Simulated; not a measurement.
## Lattice parameter a of some tetrahedrally bonded semiconductors and semimetals

Method: r²SCAN+rVV10 (plane waves, PAW). References are measured values corrected to a static lattice.

Values in Å.

```tsv
solid	reference	r²SCAN+rVV10	error (%)
zinc-blende GaAs	5.64	5.647	+0.12
zinc-blende InAs	6.047	6.083	+0.60
zinc-blende InP	5.858	5.886	+0.48
3C-SiC	4.346	4.352	+0.14
grey tin (α-Sn)	6.477	6.535	+0.90
cubic BN	3.593	3.607	+0.39
diamond	3.553 (3.543–3.555)	3.558	+0.14
zinc-blende BP	4.525	4.531	+0.13
zinc-blende GaP	5.439	5.436	-0.06
diamond-structure Si	5.421	?	?
diamond-structure Ge	5.644	5.655	+0.19
zinc-blende InSb	6.468	6.522	+0.83
```

### Question
Estimate the withheld r²SCAN+rVV10 value.

### Answer
The errors of the other rows run from -0.06 % to +0.90 %, with a median of +0.19 %; carried to the reference 5.421 it gives 5.431 Å. The run gives 5.436 Å (+0.28 %); the row was picked among those where that median comes within half of the row's own error. Over these 12 solids the mean error is +0.35 %, the mean absolute error 0.35 % (median 0.24 %), and the worst case grey tin (α-Sn) at +0.90 %; the value is too high in 11 of 12 cases.

All these references are brought to a static lattice.

Spin–orbit coupling is left out, also for the solids with elements from indium on (zinc-blende InAs, zinc-blende InP, grey tin (α-Sn), zinc-blende InSb); its size isn't shown.

Brackets give the range of our sources, which can hold other temperatures.

Differences are worked out from the printed values.

Caveats: the program's density-functional and Hartree–Fock values are scalar-relativistic unless marked +SOC, with PAW data made under PBE.

Not in this set, of the tetrahedrally bonded semiconductors and semimetals with a reference value in our tables and a result at some level: 22 for a reference at room or unstated temperature (wurtzite AgI, zinc-blende AgI, zinc-blende BAs, zinc-blende BeS, zinc-blende BeSe and 17 more); 5 for no value at r²SCAN+rVV10 (not run, a failed fit, an unstable or unbound cell, or a value held back for tests); 2 for a high-temperature or high-pressure phase (wurtzite BN, wurtzite ZnS); 1 for a cell known from the COD alone (wurtzite MgTe). These can be a level's worst cases. At least 6 more with a reference value are held back for tests. Layered and molecular crystals are counted apart. The metals Ce to Yb are counted apart.

References as tabulated in Mejia-Rodriguez and Trickey (2018), arXiv:1807.09216; Goldzak et al. (2022), arXiv:2208.04865.

The program is an electronic-structure code.
